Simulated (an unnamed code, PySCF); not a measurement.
For zinc-blende AlP, HSE06 (unnamed code, plane waves, PAW) gives:

| Quantity | Result |
|---|---|
| equilibrium lattice constant a | 5.476 Å |
| bulk modulus B0 | 90.8 GPa |
| cohesive energy | 4.12 eV/atom |

Q: What does CCSD(T) in PySCF (local natural orbitals, GTH pseudopotentials with an all-electron correction by MP2, Gaussian bases, extrapolated in k-mesh and basis) give for the same quantities?

A: 
- lattice constant a: 5.465 Å (drops by 0.2 %)
- bulk modulus: 92.8 GPa (rises by 2.2 %)
- cohesive energy: 4.45 eV/atom (grows by 0.33 eV/atom)

For comparison: lattice constant a 5.451 Å (measured, static lattice: zero-point anharmonic expansion removed; as tabulated in Mejia-Rodriguez and Trickey (2018), arXiv:1807.09216); cohesive energy 4.32 eV/atom (measured, static lattice: zero-point vibration energy added, our sources range from 4.20 to 4.32; as tabulated in Mejia-Rodriguez and Trickey (2018), arXiv:1807.09216).

Changes are worked out from the printed values.

Unless a cell is named, each level is at its own relaxed cell (HSE06 20.52, CCSD(T) 20.40 Å³/atom).

The unnamed code's density-functional and Hartree–Fock values are scalar-relativistic unless marked +SOC, with PAW data made under PBE.
